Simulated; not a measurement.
In PBE (plane waves, PAW), SnTe in the rock salt structure (Fm-3m) relaxes to a = 6.409 Å. Sn has 6 nearest neighbours from 3.20 Å (octahedral); Te has 6 nearest neighbours from 3.20 Å (octahedral). Against the elements it lies at -28 kJ/mol of atoms, with no fitted shifts.

It is gapped at this level: 0.05 eV (direct). The valence maximum lies at L and the conduction minimum at L (4 equivalent valleys). HSE06 on the same cell gives 0.30 eV. Gap from PBE with spin–orbit coupling: 0.11 eV (the band order may be inverted).

The bulk modulus is 40.2 GPa. The relaxed-ion elastic constants in GPa are C11 = 116, C12 = 4.0, C44 = 16.6. The elastic constants imply a Debye temperature near 217 K. The phonon dispersion is unstable, down to 69i cm⁻¹. Bader charges are Sn +0.66, Te -0.66 e.

Measured, for comparison: gap (eV) 0.30 [bulk gap, ARPES or transport; 0 K or low temperature; 4 K; as given in Yoichi Ando, Journal of the Physical Society of Japan (2013), arXiv:1304.5693] against 0.05 (0.11 with spin–orbit coupling); HSE06 0.30; a (Å) 6.316 [room temperature; as given in Ayanesh Maiti, Ankita Singh, Kartik K. Iyer et al., Applied Physics Letters (2022), arXiv:2109.01420] against 6.409; B₀ (GPa) 37.8 [temperature not stated; as given in Cormac Toher, Corey Oses, Jose J. Plata et al., Physical Review Materials (2017), arXiv:1611.05714] against 40.2. The calculation is for a static lattice.

Symmetry was held in the PBE relaxation. The references are the lowest solids computed at this level, not always the standard phases. Scalar-relativistic: spin–orbit coupling is off unless named, which matters more the heavier the elements.

Potentials: the later of the program's two PAW sets.
